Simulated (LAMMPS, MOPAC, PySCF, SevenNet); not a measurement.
# Zinc-blende InP, equilibrium lattice constant a

Reference value: 5.858 Å (measured, static lattice: zero-point anharmonic expansion removed; as tabulated in Mejia-Rodriguez and Trickey (2018), arXiv:1807.09216).

| level (code) | value (Å) | error (%) |
|---|---|---|
| Vashishta InP.vashishta (LAMMPS) | 5.868 | +0.17 |
| PM6 semi-empirical Hartree-Fock (MOPAC) | 5.599 | -4.42 |
| SevenNet-0 | 5.957 | +1.69 |
| SevenNet-l3i5 | 5.955 | +1.66 |
| SNAP InP_JCPA2020.snap (LAMMPS) | 5.829 | -0.50 |
| Hartree–Fock (PySCF) | 5.978 ± 0.02 | +2.05 |
| MP2 (PySCF) | 5.966 ± 0.02 | +1.84 |

Leaving aside Vashishta InP.vashishta (such potentials are often fitted to it), SNAP InP_JCPA2020.snap (such potentials are often fitted to it): Once the reference is moved by up to 0.10 % (a margin picked here for doubts on the reference and the settings) and values within 0.10 % count as equal, the nearest can be SevenNet-l3i5 (+1.66 %) or SevenNet-0 (+1.69 %), and, within their bars of 0.02 Å, also MP2 (+1.84 %) or Hartree–Fock (+2.05 %). Farthest off among them: PM6 semi-empirical Hartree-Fock (MOPAC) (-4.42 %). None of them lands within 1 %.

A ± on a computed value is a rough bar: the spread of its extrapolation, a floor set from checks against published values, or a statistical error. MP2 (PySCF): the In 4d shell is left out of the correlation, which tends to make the lattice constant too long; the bar does not cover this. PM6 semi-empirical Hartree-Fock (MOPAC): the method was fitted mainly to molecules. PM6 semi-empirical Hartree-Fock (MOPAC): the run uses a supercell at the zone centre in place of a k mesh.

Empirical potentials (Vashishta InP.vashishta) are fitted to chosen data: where that held the value shown, agreement is built in, and what lay outside the fit can be far off. Machine-learned potentials (SNAP InP_JCPA2020.snap, SevenNet-0, SevenNet-l3i5) are trained on DFT data: a solid inside that data is no test of them.

Differences are worked out from the printed values.
